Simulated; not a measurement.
Computed properties of CsI

CsI:
Space group Pm-3m (No. 221); a = b = c = 4.637 Å, α = β = γ = 90.00°

| atom | site | symmetry | x | y | z |
|---|---|---|---|---|---|
| Cs | 1a | m-3m | 0.0000 | 0.0000 | 0.0000 |
| I | 1b | m-3m | 0.5000 | 0.5000 | 0.5000 |

Space group Pm-3m (No. 221), CsCl type; conventional cell a = b = c = 4.6366 Å, α = β = γ = 90.00°.

Method: the unnamed program at the HSE06 level (PAW). Structure relaxed to zero pressure with the same functional. Other levels are named where they apply.

### Cell and energy

```json
{
 "volume_per_atom": "49.84 Å³",
 "density": "4.33 g/cm³"
}
```

### Electronic structure

```json
{
 "band_gap": "4.73 eV (indirect)",
 "valence_band_maximum": "at M",
 "conduction_band_minimum": "at Γ",
 "smallest_direct_gap_on_the_standard_path": "4.83 eV",
 "Gap with spin–orbit coupling": "4.48 eV (at the special points and the edges found without it)"
}
```

### Mechanics

```json
{
 "Bulk modulus (Birch–Murnaghan fit)": "10.5 GPa",
 "Pressure derivative B′": "5.1"
}
```

### Charges

```json
{
 "bader_charges": "Cs +0.82, I -0.82 e"
}
```

Measured values beside these (the calculation is for a static lattice, so differences also hold thermal and zero-point effects unless the basis says static lattice):

| quantity | measured | HSE06 | basis and source |
|---|---|---|---|
| gap (eV) | 6.20 | 4.73 (4.48 with spin–orbit coupling) | temperature not stated; as given in arXiv:cond-mat/9809176 |

The HSE06 relaxation kept the symmetry of its start. The hybrid was solved on a coarse mesh, the path and, where they were found, the r²SCAN edge points; its band edges are the extreme levels among these. Scalar-relativistic: spin–orbit coupling is off unless named, which matters more the heavier the elements.

Potentials: the later of the program's two PAW sets.
